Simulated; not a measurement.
# AlH3+ (doublet): correlated methods under varied settings at distance Al1–H3 = 1.411 Å

Aim: run AlH3+ (doublet) at one geometry under a spread of methods and options, and see what each costs and gives.

Computed with an electronic-structure code, Gaussian basis. Level: the settings change from run to run.

39 further runs of the same task are left out: 20 for a known fault of the program, 14 that didn't finish, 5 set aside as unsound or not needed.

## (1) What is computed

The geometry derives from a PBE0/def2-TZVP stationary point (not a proven minimum). One bond is set to the value named and the two fragments are kept rigid.

4 atoms, charge 1, spin multiplicity 2.

Atoms are counted from 1 here; the program's logs count them from 0.

Bond lengths: Al1–H2 1.560 Å, Al1–H3 1.411 Å. Angles: H2–Al1–H3 167.6°.

As a file:

```
Al    0.0000    0.0577    0.0050
H     0.0000    0.2267   -1.5462
H     0.0000    0.2105    1.4077
H     0.0000   -1.9815    0.0050
```

## (2) MRCISD+Q(3,5)/cc-pVDZ

in.yaml

```yaml
crystal:
  periodic: [false, false, false]
  atoms:
    - {symbol: Al, position_ang: [0.000000, 0.057687, 0.004988]}
    - {symbol: H, position_ang: [0.000000, 0.226729, -1.546210]}
    - {symbol: H, position_ang: [0.000000, 0.210546, 1.407684]}
    - {symbol: H, position_ang: [0.000000, -1.981485, 0.004988]}
basis:
  gaussian: {orbitals: cc-pVDZ}
total_charge: 1
magnetization: {spin_polarized: false, initial_magnetization: 1}
correlation: {method: fic_mrcisd_q, electrons: outside_noble_gas, active_space: {window: {electrons: 3, orbitals: 5}, states: [{multiplicity: 2, weights: [1, 1, 0.5, 1]}], root: 3}}
```

Started as:

```bash
> dft run in.yaml --threads 1 --pin off --events-out ev --progress --plain --max-ram 2393MiB
```

Output, cut to the lines that bear on the results:

```text
Functional definition: HF
  name "HF"
  cite "Fock, Z. Phys. 61, 126 (1930) doi:10.1007/BF01340294"
  parent pbe
[...]
603 factors; integrals over basis functions are off by at most 2.4e-7 eV
[...]
mean field -6619.81576193 eV, -243.2737421785 hartree, gradient 1.7e-6 eV, S^2 0.750000; 0 other end points of the search recorded, 0 dependent functions left out
reference -6619.81576193 eV, -243.2737421785 hartree; 8, 7 occupied and 25, 26 virtual orbitals, 603 factors
state -6620.18881425 eV, -243.2874515985 hartree
state -6616.29190524 eV, -243.1442428339 hartree
state -6613.72090806 eV, -243.0497604300 hartree
state -6613.23801116 eV, -243.0320142963 hartree
contracted CI cycle   1: correlation 0.00000000 eV, 0.0000000000 hartree, residual 9.08e0 eV
contracted CI cycle   2: correlation -1.46307653 eV, -0.0537670708 hartree, residual 2.02e0 eV
contracted CI cycle   3: correlation -1.53844961 eV, -0.0565369804 hartree, residual 7.18e-1 eV
contracted CI cycle   4: correlation -1.54757117 eV, -0.0568721916 hartree, residual 2.47e-1 eV
contracted CI cycle   5: correlation -1.54876629 eV, -0.0569161113 hartree, residual 8.45e-2 eV
contracted CI cycle   6: correlation -1.54894425 eV, -0.0569226511 hartree, residual 3.10e-2 eV
contracted CI cycle   7: correlation -1.54896885 eV, -0.0569235554 hartree, residual 1.22e-2 eV
contracted CI cycle   8: correlation -1.54897211 eV, -0.0569236753 hartree, residual 3.66e-3 eV
[...]
contracted CI cycle  12: correlation -1.66658066 eV, -0.0612457097 hartree, residual 4.59e-4 eV
state -6613.72090806 eV, -243.0497604300 hartree; corrected -6615.49824235 eV, -243.1150762607 hartree
contracted CI cycle   1: correlation 0.00000000 eV, 0.0000000000 hartree, residual 8.17e0 eV
contracted CI cycle   2: correlation -1.69856949 eV, -0.0624212776 hartree, residual 2.62e0 eV
contracted CI cycle   3: correlation -1.93467916 eV, -0.0710981478 hartree, residual 1.64e0 eV
contracted CI cycle   4: correlation -2.02189354 eV, -0.0743032170 hartree, residual 8.19e-1 eV
contracted CI cycle   5: correlation -2.04144044 eV, -0.0750215525 hartree, residual 3.66e-1 eV
contracted CI cycle   6: correlation -2.04534417 eV, -0.0751650120 hartree, residual 1.63e-1 eV
contracted CI cycle   7: correlation -2.04623677 eV, -0.0751978141 hartree, residual 7.81e-2 eV
contracted CI cycle   8: correlation -2.04645731 eV, -0.0752059191 hartree, residual 4.02e-2 eV
contracted CI cycle   9: correlation -2.04650661 eV, -0.0752077307 hartree, residual 1.75e-2 eV
contracted CI cycle  10: correlation -2.04651566 eV, -0.0752080633 hartree, residual 8.02e-3 eV
contracted CI cycle  11: correlation -2.04651727 eV, -0.0752081224 hartree, residual 2.88e-3 eV
contracted CI cycle  12: correlation -2.04651748 eV, -0.0752081303 hartree, residual 1.10e-3 eV
contracted CI cycle  13: correlation -2.04651751 eV, -0.0752081313 hartree, residual 4.04e-4 eV
contracted CI cycle  14: correlation -2.04651751 eV, -0.0752081314 hartree, residual 1.30e-4 eV
state -6613.23801116 eV, -243.0320142963 hartree; corrected -6615.67710090 eV, -243.1216491910 hartree
Total energy: -6615.67710090 eV, -243.1216491910 hartree
```

Run time: 1.5 s. Hardware: 1 thread of Arm Neoverse V1, shared host.

From the report: 28 determinants; active occupations (of the averaged states) 1.31, 1.19, 0.43, 0.05, 0.02.

## (3) BCCD(T) on ROHF/cc-pVDZ

in.yaml: that of step 2 with these lines changed.

```diff
@@ -11,2 +11,4 @@
 magnetization: {spin_polarized: false, initial_magnetization: 1}
-correlation: {method: fic_mrcisd_q, electrons: outside_noble_gas, active_space: {window: {electrons: 3, orbitals: 5}, states: [{multiplicity: 2, weights: [1, 1, 0.5, 1]}], root: 3}}
+correlation: {method: bccd_t, electrons: outside_noble_gas}
+scf: {lower_state_search: full}
+output: {forces: true}
```

Launched as before.

Output, cut to the lines that bear on the results:

```text
Functional definition: HF
  name "HF"
  cite "Fock, Z. Phys. 61, 126 (1930) doi:10.1007/BF01340294"
  parent pbe
[...]
308 factors; integrals over basis functions are off by at most 1.6e-3 eV
[...]
mean field -6619.81572882 eV, -243.2737409619 hartree, gradient 1.7e-6 eV, S^2 0.750000; 3 other end points of the search recorded, 0 dependent functions left out
5 core orbitals not correlated: weight in the atoms' cores, before any rotation towards them, 1.000 or more for the frozen orbitals, at most 0.000 for the correlated occupied ones
reference -6619.81572882 eV, -243.2737409619 hartree; 3, 2 occupied and 25, 26 virtual orbitals, 308 factors
second order -1.43068212 eV of doubles, -0.00835139 eV of singles
cycle   1  -1.78530071 eV  change   -3.5e-1 eV  update   4.7e-2
[...]
cycle  12  -1.93745117 eV  change    4.7e-6 eV  update   2.8e-6
perturbative correction -0.02017989 eV, -0.0007415973 hartree
[...]
Total energy: -6621.77335988 eV, -243.3456825763 hartree
Atom 0 at     0.000000     0.057687     0.004988 Å, force    -0.000000    -0.161986    -2.935507 eV/Å
Atom 1 at     0.000000     0.226729    -1.546210 Å, force     0.000000    -0.021127    -0.003589 eV/Å
Atom 2 at     0.000000     0.210546     1.407684 Å, force     0.000000     0.331169     2.961286 eV/Å
Atom 3 at     0.000000    -1.981485     0.004988 Å, force     0.000000    -0.148056    -0.022191 eV/Å
Dipole moment:    -0.000000    -0.186697     0.006039 e Å
```

Run time: 1.2 s. Hardware: 1 thread of Arm Neoverse V1, shared host.

From the report: correlation -1.9576 eV; largest double amplitude 0.04.

## (4) CCSDT on ROHF/cc-pVDZ

in.yaml: that of step 3 with these lines changed.

```diff
@@ -11,4 +11,4 @@
 magnetization: {spin_polarized: false, initial_magnetization: 1}
-correlation: {method: bccd_t, electrons: outside_noble_gas}
-scf: {lower_state_search: full}
-output: {forces: true}
+correlation: {method: ccsdt, electrons: outside_noble_gas}
+accuracy: high
+scf: {lower_state_search: off}
```

Same command.

Output, cut to the lines that bear on the results:

```text
Functional definition: HF
  name "HF"
  cite "Fock, Z. Phys. 61, 126 (1930) doi:10.1007/BF01340294"
  parent pbe
[...]
681 factors; integrals over basis functions are off by at most 3.3e-9 eV
[...]
mean field -6619.81576194 eV, -243.2737421790 hartree, gradient 2.7e-8 eV, S^2 0.750000; 0 other end points of the search recorded, 0 dependent functions left out
5 core orbitals not correlated: weight in the atoms' cores, before any rotation towards them, 1.000 or more for the frozen orbitals, at most 0.000 for the correlated occupied ones
reference -6619.81576194 eV, -243.2737421790 hartree; 3, 2 occupied and 25, 26 virtual orbitals, 681 factors
second order -1.43071765 eV of doubles, -0.00835143 eV of singles
cycle   1  -1.77948814 eV  change   -3.4e-1 eV  update   4.8e-2
[...]
cycle  27  -1.96581751 eV  change   3.4e-10 eV  update  5.5e-10
Total energy: -6621.78157945 eV, -243.3459846399 hartree
Checks for a lower state left out: stability, starts, cluster_reference, orbital_swaps, neighbouring_geometries, increment
```

It took 2.6 s on 1 thread of Arm Neoverse V1, shared host.

From the report: correlation -1.9658 eV; T1 0.021; largest double amplitude 0.05.

## (5) CCSDT on ROHF/def2-TZVP

in.yaml: that of step 4 with these lines changed.

```diff
@@ -8,3 +8,3 @@
 basis:
-  gaussian: {orbitals: cc-pVDZ}
+  gaussian: {orbitals: def2-TZVP}
 total_charge: 1
@@ -12,3 +12,3 @@
 correlation: {method: ccsdt, electrons: outside_noble_gas}
-accuracy: high
-scf: {lower_state_search: off}
+scf: {omitted_lower_state_checks: [cluster_reference]}
+output: {forces: true}
```

The command is unchanged.

Output, cut to the lines that bear on the results:

```text
Functional definition: HF
  name "HF"
  cite "Fock, Z. Phys. 61, 126 (1930) doi:10.1007/BF01340294"
  parent pbe
[...]
747 factors; integrals over basis functions are off by at most 2.6e-7 eV
[...]
mean field -6620.03430855 eV, -243.2817736189 hartree, gradient 3.2e-6 eV, S^2 0.750000; 0 other end points of the search recorded, 0 dependent functions left out
5 core orbitals not correlated: weight in the atoms' cores, before any rotation towards them, 1.000 or more for the frozen orbitals, at most 0.000 for the correlated occupied ones
reference -6620.03430855 eV, -243.2817736189 hartree; 3, 2 occupied and 47, 48 virtual orbitals, 747 factors
second order -1.58178247 eV of doubles, -0.00796006 eV of singles
cycle   1  -1.93263171 eV  change   -3.4e-1 eV  update   4.9e-2
[...]
cycle  16  -2.12995668 eV  change   -4.2e-7 eV  update   4.3e-7
[...]
Total energy: -6622.16426524 eV, -243.3600480833 hartree
Atom 0 at     0.000000     0.057687     0.004988 Å, force     0.000000    -0.219942    -2.968673 eV/Å
Atom 1 at     0.000000     0.226729    -1.546210 Å, force    -0.000000    -0.015533     0.087458 eV/Å
Atom 2 at     0.000000     0.210546     1.407684 Å, force     0.000000     0.344074     2.904719 eV/Å
Atom 3 at     0.000000    -1.981485     0.004988 Å, force    -0.000000    -0.108598    -0.023504 eV/Å
Dipole moment:     0.000000    -0.195289     0.007375 e Å
Checks for a lower state left out: cluster_reference
```

Wall time 58 s (1 thread of Arm Neoverse V1, shared host); peak memory 0.64 GiB.

From the report: correlation -2.1300 eV; T1 0.021; largest double amplitude 0.04.

## (6) CCSDT/aug-cc-pVDZ

in.yaml: that of step 5 with these lines changed.

```diff
@@ -8,7 +8,8 @@
 basis:
-  gaussian: {orbitals: def2-TZVP}
+  gaussian: {orbitals: aug-cc-pVDZ}
 total_charge: 1
-magnetization: {spin_polarized: false, initial_magnetization: 1}
+magnetization: {spin_polarized: true, initial_magnetization: 1}
+hamiltonian: {xc: {name: r2SCAN}}
 correlation: {method: ccsdt, electrons: outside_noble_gas}
-scf: {omitted_lower_state_checks: [cluster_reference]}
+scf: {lower_state_search: off}
 output: {forces: true}
```

Launched as before.

Output, cut to the lines that bear on the results:

```text
Functional definition: r2SCAN
  name "r2SCAN"
  cite "Furness, Kaplan, Ning, Perdew & Sun, J. Phys. Chem. Lett. 11, 8208 (2020) doi:10.1021/acs.jpclett.0c02405"
  cite "Furness, Kaplan, Ning, Perdew & Sun, J. Phys. Chem. Lett. 11, 9248 (2020) doi:10.1021/acs.jpclett.0c03077"
  parent r2scan
[...]
912 factors; integrals over basis functions are off by at most 2.1e-7 eV
[...]
mean field -6633.26860130 eV, -243.7681249069 hartree, gradient 2.1e-6 eV, S^2 0.753981; 0 other end points of the search recorded, 0 dependent functions left out
5 core orbitals not correlated: weight in the atoms' cores, before any rotation towards them, 1.000 or more for the frozen orbitals, at most 0.000 for the correlated occupied ones
reference -6619.62723167 eV, -243.2668138195 hartree; 3, 2 occupied and 46, 47 virtual orbitals, 912 factors
second order -1.58193665 eV of doubles, -0.12796962 eV of singles
cycle   1  -2.05375097 eV  change   -3.4e-1 eV  update   4.8e-2
[...]
cycle  15  -2.22932924 eV  change   -7.3e-8 eV  update   4.6e-7
[...]
Total energy: -6621.85656091 eV, -243.3487401579 hartree
Atom 0 at     0.000000     0.057687     0.004988 Å, force     0.000000    -0.122214    -2.938346 eV/Å
Atom 1 at     0.000000     0.226729    -1.546210 Å, force    -0.000000    -0.019987    -0.056773 eV/Å
Atom 2 at     0.000000     0.210546     1.407684 Å, force    -0.000000     0.335042     3.019176 eV/Å
Atom 3 at     0.000000    -1.981485     0.004988 Å, force     0.000000    -0.192841    -0.024057 eV/Å
Dipole moment:     0.000000    -0.193281     0.005268 e Å
Checks for a lower state left out: starts, cluster_reference, orbital_swaps, neighbouring_geometries, increment
```

It took 61 s on 1 thread of Arm Neoverse V1, shared host; peak memory 0.65 GiB.

From the report: ⟨S²⟩ of the determinant 0.754 (pure doublet: 0.75); correlation -2.2293 eV; T1 0.030; largest double amplitude 0.04. The orbitals are Kohn-Sham ones, so correlation energy and T1 don't compare with those on Hartree-Fock orbitals.

## (7) The runs in one table

Where basis and cores are those of an earlier FCI/cc-pVDZ run (-6621.7823 eV), and the state is the same kind, the miss against it is given.

```tsv
level	correlated	functions	energy (eV)	from FCI (meV)	time
MRCISD+Q(3,5)/cc-pVDZ (excited root 3 of an average)	outside noble gas	33	-6615.6771		1.5 s
BCCD(T) on ROHF/cc-pVDZ	outside noble gas	33	-6621.7734	8.9	1.2 s
CCSDT on ROHF/cc-pVDZ	outside noble gas	33	-6621.7816	0.7	2.6 s
CCSDT on ROHF/def2-TZVP	outside noble gas	55	-6622.1643		58 s
CCSDT/aug-cc-pVDZ (on r2SCAN orbitals)	outside noble gas	54	-6621.8566		61 s
```

## (8) What came out

```
quantity                                         value
    runs                                             5
quickest                BCCD(T) on ROHF/cc-pVDZ, 1.2 s
 slowest  CCSDT/aug-cc-pVDZ (on r2SCAN orbitals), 61 s
```

**Reading.** Total energies in different bases, with other cores or another treatment of relativity can't be set against each other. CCSDT/aug-cc-pVDZ (on r2SCAN orbitals) took 52 times as long as BCCD(T) on ROHF/cc-pVDZ; the jobs differ in more than the method. Among the correlated runs with a miss given, it spans +1 to +9 meV.
